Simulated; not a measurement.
# PH4 (doublet): one geometry, many settings at distance P1–H3 = 1.539 Å

What do other methods and options give for PH4 (doublet) at this geometry, and how long do they take?

Program: an electronic-structure code, Gaussian basis. Level of theory: the settings change from run to run. These are calculated values, not measurements.

21 further runs of the same task are left out: 17 that didn't finish, 4 set aside as unsound or not needed.

## (1) The geometry

The geometry derives from a PBE0/def2-TZVP stationary point (not a proven minimum). One bond is set to the value named and the two fragments are kept rigid.

5 atoms, charge 0, spin multiplicity 2.

Atoms are counted from 1 here; the program's logs count them from 0.

Bond lengths: P1–H2 1.519 Å, P1–H3 1.539 Å, P1–H4 1.410 Å, P1–H5 1.519 Å. Angles: H2–P1–H3 92.8°, H2–P1–H4 92.8°, H2–P1–H5 171.2°, H3–P1–H4 99.8°, H3–P1–H5 92.8°, H4–P1–H5 92.8°.

Coordinates:

```
P     0.0480   -0.0028    0.0000
H     0.1640   -0.0028   -1.5147
H    -0.9435    1.1742    0.0000
H    -0.8602   -1.0811    0.0000
H     0.1640   -0.0028    1.5147
```

## (2) HF/6-31++G**

Contents of in.yaml:

```yaml
crystal:
  periodic: [false, false, false]
  atoms:
    - {symbol: P, position_ang: [0.048024, -0.002845, 0.000000]}
    - {symbol: H, position_ang: [0.163974, -0.002845, -1.514668]}
    - {symbol: H, position_ang: [-0.943472, 1.174209, 0.000000]}
    - {symbol: H, position_ang: [-0.860233, -1.081083, 0.000000]}
    - {symbol: H, position_ang: [0.163974, -0.002845, 1.514668]}
basis:
  gaussian: {orbitals: "6-31++G**"}
magnetization: {spin_polarized: false, initial_magnetization: 1}
hamiltonian: {xc: hf}
output: {forces: true, orbitals: {seedname: orbitals}}
```

Launch:

```
$ dft run in.yaml --threads 1 --pin off --events-out ev --progress --plain --max-ram 2393MiB
```

The log of the run:

```text
Functional definition: HF
  name "HF"
  cite "Fock, Z. Phys. 61, 126 (1930) doi:10.1007/BF01340294"
  parent pbe
  exchange = exact_x
  correlation = 0
430 factors; integrals over basis functions are off by at most 7.5e-4 eV
mean field evaluation 1: about -9330.9634 eV, gradient 9.2e0 eV
mean field evaluation 2: about -9330.9847 eV, gradient 9.2e0 eV
mean field evaluation 4: about -9331.6497 eV, gradient 5.6e-1 eV
mean field evaluation 8: about -9331.6554 eV, gradient 2.2e-1 eV
mean field -9331.65642344 eV, -342.9320483374 hartree, gradient 1.8e-5 eV, S^2 0.750000; 0 other end points of the search recorded, 0 dependent functions left out
the calculation of the forces begins
reference -9331.65642344 eV, -342.9320483374 hartree; 10, 9 occupied and 37, 38 virtual orbitals, 430 factors
Total energy: -9331.65642344 eV, -342.9320483374 hartree
Atom 0 at     0.048024    -0.002845     0.000000 Å, force    -2.216384     1.586479    -0.000000 eV/Å
Atom 1 at     0.163974    -0.002845    -1.514668 Å, force     0.123808     0.049779     0.396840 eV/Å
Atom 2 at    -0.943472     1.174209     0.000000 Å, force     1.695626    -1.903362     0.000000 eV/Å
Atom 3 at    -0.860233    -1.081083     0.000000 Å, force     0.273142     0.217325     0.000000 eV/Å
Atom 4 at     0.163974    -0.002845     1.514668 Å, force     0.123808     0.049779    -0.396840 eV/Å
Dipole moment:    -0.062553    -0.027854    -0.000000 e Å
```

Run time: 0.27 s. Hardware: 1 thread of Intel Xeon Platinum 8488C, shared host.

## (3) BCCD on ROHF/6-31G

in.yaml, as its differences from that of step 2:

```diff
@@ -9,5 +9,5 @@
 basis:
-  gaussian: {orbitals: "6-31++G**"}
+  gaussian: {orbitals: 6-31G, fitting: {mean_field: def2-universal-jkfit}}
 magnetization: {spin_polarized: false, initial_magnetization: 1}
-hamiltonian: {xc: hf}
-output: {forces: true, orbitals: {seedname: orbitals}}
+correlation: {method: bccd, electrons: valence, diis_vectors: 4}
+output: {forces: true}
```

The command is unchanged.

The log of the run (excerpt; [...] marks lines left out):

```text
Functional definition: HF
  name "HF"
  cite "Fock, Z. Phys. 61, 126 (1930) doi:10.1007/BF01340294"
  parent pbe
[...]
200 factors; integrals over basis functions are off by at most 1.2e-1 eV
[...]
mean field -9329.59997660 eV, -342.8564753099 hartree, gradient 8.8e-7 eV, S^2 0.750000; 0 other end points of the search recorded, 0 dependent functions left out
5 core orbitals not correlated: weight in the atoms' cores, before any rotation towards them, 1.000 or more for the frozen orbitals, at most 0.000 for the correlated occupied ones
reference -9329.59997660 eV, -342.8564753099 hartree; 5, 4 occupied and 11, 12 virtual orbitals, 200 factors
second order -1.99792388 eV of doubles, -0.10081097 eV of singles
cycle   1  -2.60655594 eV  change   -5.0e-1 eV  update   6.0e-2
[...]
cycle  12  -2.82767207 eV  change   -1.5e-6 eV  update   1.3e-6
[...]
Total energy: -9332.42764866 eV, -342.9603903418 hartree
Atom 0 at     0.048024    -0.002845     0.000000 Å, force    -0.456756     1.516845    -0.000000 eV/Å
Atom 1 at     0.163974    -0.002845    -1.514668 Å, force     0.059860     0.050583    -1.158333 eV/Å
Atom 2 at    -0.943472     1.174209     0.000000 Å, force     0.854885    -1.000837     0.000000 eV/Å
Atom 3 at    -0.860233    -1.081083     0.000000 Å, force    -0.517847    -0.617173    -0.000000 eV/Å
Atom 4 at     0.163974    -0.002845     1.514668 Å, force     0.059860     0.050583     1.158333 eV/Å
Dipole moment:    -0.182410    -0.026858    -0.000000 e Å
```

Wall time 0.33 s (1 thread of Intel Xeon Platinum 8488C, shared host).

From the report: correlation -2.8277 eV; largest double amplitude 0.09.

## (4) HF/cc-pVDZ

in.yaml, as its differences from that of step 3:

```diff
@@ -9,5 +9,6 @@
 basis:
-  gaussian: {orbitals: 6-31G, fitting: {mean_field: def2-universal-jkfit}}
-magnetization: {spin_polarized: false, initial_magnetization: 1}
-correlation: {method: bccd, electrons: valence, diis_vectors: 4}
-output: {forces: true}
+  gaussian: {orbitals: cc-pVDZ}
+magnetization: {spin_polarized: true, initial_magnetization: 1}
+hamiltonian: {xc: hf}
+accuracy: high
+output: {orbitals: {seedname: orbitals}}
```

The command is unchanged.

The log of the run:

```text
Functional definition: HF
  name "HF"
  cite "Fock, Z. Phys. 61, 126 (1930) doi:10.1007/BF01340294"
  parent pbe
  exchange = exact_x
  correlation = 0
863 factors; integrals over basis functions are off by at most 3.8e-9 eV
mean field evaluation 1: about -9331.5227 eV, gradient 7.6e0 eV
mean field evaluation 2: about -9331.5442 eV, gradient 7.6e0 eV
mean field evaluation 4: about -9332.2907 eV, gradient 7.8e-1 eV
mean field evaluation 8: about -9332.3033 eV, gradient 3.6e-3 eV
mean field -9332.30333848 eV, -342.9558220267 hartree, gradient 2.7e-8 eV, S^2 0.782231; 0 other end points of the search recorded, 0 dependent functions left out
reference -9332.30333848 eV, -342.9558220267 hartree; 10, 9 occupied and 28, 29 virtual orbitals, 863 factors
Total energy: -9332.30333848 eV, -342.9558220267 hartree
```

Wall time 0.36 s (1 thread of Intel Xeon Platinum 8488C, shared host).

From the report: ⟨S²⟩ of the determinant 0.782 (pure doublet: 0.75).

## (5) CASSCF(9,6)/def2-SVP

in.yaml, as its differences from that of step 4:

```diff
@@ -9,6 +9,6 @@
 basis:
-  gaussian: {orbitals: cc-pVDZ}
-magnetization: {spin_polarized: true, initial_magnetization: 1}
-hamiltonian: {xc: hf}
-accuracy: high
-output: {orbitals: {seedname: orbitals}}
+  gaussian: {orbitals: def2-SVP}
+magnetization: {spin_polarized: false, initial_magnetization: 1}
+correlation: {active_space: {window: {electrons: 9, orbitals: 6}, states: [{multiplicity: 2, weights: [1, 1, 1, 1]}]}}
+scf: {lower_state_search: off}
+output: {forces: true}
```

Launched as before.

The log of the run (excerpt; [...] marks lines left out):

```text
Functional definition: HF
  name "HF"
  cite "Fock, Z. Phys. 61, 126 (1930) doi:10.1007/BF01340294"
  parent pbe
[...]
658 factors; integrals over basis functions are off by at most 2.4e-7 eV
[...]
mean field -9329.22485909 eV, -342.8426899960 hartree, gradient 2.0e-6 eV, S^2 0.750000; 0 other end points of the search recorded, 0 dependent functions left out
reference -9329.22485909 eV, -342.8426899960 hartree; 10, 9 occupied and 28, 29 virtual orbitals, 658 factors
state -9329.44012076 eV, -342.8506007163 hartree
state -9325.26122369 eV, -342.6970290815 hartree
state -9323.25767183 eV, -342.6233999086 hartree
state -9321.29079864 eV, -342.5511186523 hartree
[...]
Total energy: -9324.81245373 eV, -342.6805370897 hartree
Atom 0 at     0.048024    -0.002845     0.000000 Å, force     2.451763     0.786538    -0.000000 eV/Å
Atom 1 at     0.163974    -0.002845    -1.514668 Å, force    -0.889995     0.040577    -0.189143 eV/Å
Atom 2 at    -0.943472     1.174209     0.000000 Å, force     0.046626    -0.384307     0.000000 eV/Å
Atom 3 at    -0.860233    -1.081083     0.000000 Å, force    -0.718399    -0.483385    -0.000000 eV/Å
Atom 4 at     0.163974    -0.002845     1.514668 Å, force    -0.889995     0.040577     0.189143 eV/Å
Dipole moment:    -0.177061    -0.050405     0.000000 e Å
Checks for a lower state left out: stability, starts, cluster_reference, orbital_swaps, neighbouring_geometries, increment
```

Run time: 0.57 s. Hardware: 1 thread of Intel Xeon Platinum 8488C, shared host.

From the report: 90 determinants; active occupations (of the averaged states) 2.00, 1.99, 1.75, 1.72, 1.23, 0.30.

## (6) CCSD(T) on ROHF/6-31++G**

in.yaml, as its differences from that of step 5:

```diff
@@ -9,6 +9,6 @@
 basis:
-  gaussian: {orbitals: def2-SVP}
+  gaussian: {orbitals: "6-31++G**"}
 magnetization: {spin_polarized: false, initial_magnetization: 1}
-correlation: {active_space: {window: {electrons: 9, orbitals: 6}, states: [{multiplicity: 2, weights: [1, 1, 1, 1]}]}}
-scf: {lower_state_search: off}
+correlation: {method: ccsd_t, electrons: valence}
+accuracy: high
 output: {forces: true}
```

Same command.

The log of the run (excerpt; [...] marks lines left out):

```text
Functional definition: HF
  name "HF"
  cite "Fock, Z. Phys. 61, 126 (1930) doi:10.1007/BF01340294"
  parent pbe
[...]
959 factors; integrals over basis functions are off by at most 4.1e-9 eV
[...]
mean field -9331.65643084 eV, -342.9320486093 hartree, gradient 2.7e-8 eV, S^2 0.750000; 0 other end points of the search recorded, 0 dependent functions left out
5 core orbitals not correlated: weight in the atoms' cores, before any rotation towards them, 1.000 or more for the frozen orbitals, at most 0.000 for the correlated occupied ones
reference -9331.65643084 eV, -342.9320486093 hartree; 5, 4 occupied and 37, 38 virtual orbitals, 959 factors
second order -3.75512567 eV of doubles, -0.09186409 eV of singles
cycle   1  -4.41566693 eV  change   -5.7e-1 eV  update   5.8e-2
[...]
cycle  23  -4.65396961 eV  change  -3.6e-10 eV  update  6.0e-10
perturbative correction -0.10911621 eV, -0.0040099467 hartree
[...]
Total energy: -9336.41951666 eV, -343.1070887847 hartree
Atom 0 at     0.048024    -0.002845     0.000000 Å, force    -1.583167     1.512524    -0.000000 eV/Å
Atom 1 at     0.163974    -0.002845    -1.514668 Å, force     0.025099     0.036086     0.050744 eV/Å
Atom 2 at    -0.943472     1.174209     0.000000 Å, force     1.437640    -1.702486     0.000000 eV/Å
Atom 3 at    -0.860233    -1.081083     0.000000 Å, force     0.095329     0.117789    -0.000000 eV/Å
Atom 4 at     0.163974    -0.002845     1.514668 Å, force     0.025099     0.036086    -0.050744 eV/Å
Dipole moment:    -0.066463    -0.023079    -0.000000 e Å
```

Run time: 6 s. Hardware: 1 thread of Intel Xeon Platinum 8488C, shared host; peak memory 0.27 GiB.

From the report: correlation -4.7631 eV; T1 0.023; largest double amplitude 0.05.

## (7) BCCD(T) on ROHF/6-31++G**

in.yaml, as its differences from that of step 6:

```diff
@@ -11,4 +11,3 @@
 magnetization: {spin_polarized: false, initial_magnetization: 1}
-correlation: {method: ccsd_t, electrons: valence}
-accuracy: high
+correlation: {method: bccd_t, electrons: valence}
 output: {forces: true}
```

Same command.

The log of the run (excerpt; [...] marks lines left out):

```text
Functional definition: HF
  name "HF"
  cite "Fock, Z. Phys. 61, 126 (1930) doi:10.1007/BF01340294"
  parent pbe
[...]
430 factors; integrals over basis functions are off by at most 7.5e-4 eV
[...]
mean field -9331.65642344 eV, -342.9320483374 hartree, gradient 4.9e-6 eV, S^2 0.750000; 0 other end points of the search recorded, 0 dependent functions left out
5 core orbitals not correlated: weight in the atoms' cores, before any rotation towards them, 1.000 or more for the frozen orbitals, at most 0.000 for the correlated occupied ones
reference -9331.65642344 eV, -342.9320483374 hartree; 5, 4 occupied and 37, 38 virtual orbitals, 430 factors
second order -3.75506522 eV of doubles, -0.09186311 eV of singles
cycle   1  -4.43672422 eV  change   -5.9e-1 eV  update   5.9e-2
[...]
cycle  13  -4.65273293 eV  change    1.9e-6 eV  update   9.4e-7
perturbative correction -0.11027068 eV, -0.0040523726 hartree
[...]
Total energy: -9336.41942704 eV, -343.1070854913 hartree
Atom 0 at     0.048024    -0.002845     0.000000 Å, force    -1.584615     1.512842    -0.000000 eV/Å
Atom 1 at     0.163974    -0.002845    -1.514668 Å, force     0.025636     0.036069     0.050931 eV/Å
Atom 2 at    -0.943472     1.174209     0.000000 Å, force     1.437934    -1.702513     0.000000 eV/Å
Atom 3 at    -0.860233    -1.081083     0.000000 Å, force     0.095409     0.117532    -0.000000 eV/Å
Atom 4 at     0.163974    -0.002845     1.514668 Å, force     0.025636     0.036069    -0.050931 eV/Å
Dipole moment:    -0.066481    -0.023068     0.000000 e Å
```

Run time: 3 s. Hardware: 1 thread of Intel Xeon Platinum 8488C, shared host.

From the report: correlation -4.7630 eV; largest double amplitude 0.05.

## (8) All runs side by side

Where basis and cores are those of an earlier FCI/6-31G run (-9332.4727 eV), and the state is the same kind, the miss against it is given.

```
                                        level  correlated  functions  energy (eV)  from FCI (meV)    time
                                 HF/6-31++G**                     47   -9331.6564                  0.27 s
                           BCCD on ROHF/6-31G     valence         21   -9332.4276            45.1  0.33 s
                                   HF/cc-pVDZ                     38   -9332.3033                  0.36 s
CASSCF(9,6)/def2-SVP (mean of several states)                     38   -9324.8125                  0.57 s
                    CCSD(T) on ROHF/6-31++G**     valence         47   -9336.4195                     6 s
                    BCCD(T) on ROHF/6-31++G**     valence         47   -9336.4194                     3 s
```

## (9) What came out

```
quantity                           value
    runs                               6
quickest            HF/6-31++G**, 0.27 s
 slowest  CCSD(T) on ROHF/6-31++G**, 6 s
```

In words: Total energies in different bases, with other cores or another treatment of relativity can't be set against each other. CCSD(T) on ROHF/6-31++G** took 22 times as long as HF/6-31++G**; the jobs differ in more than the method.
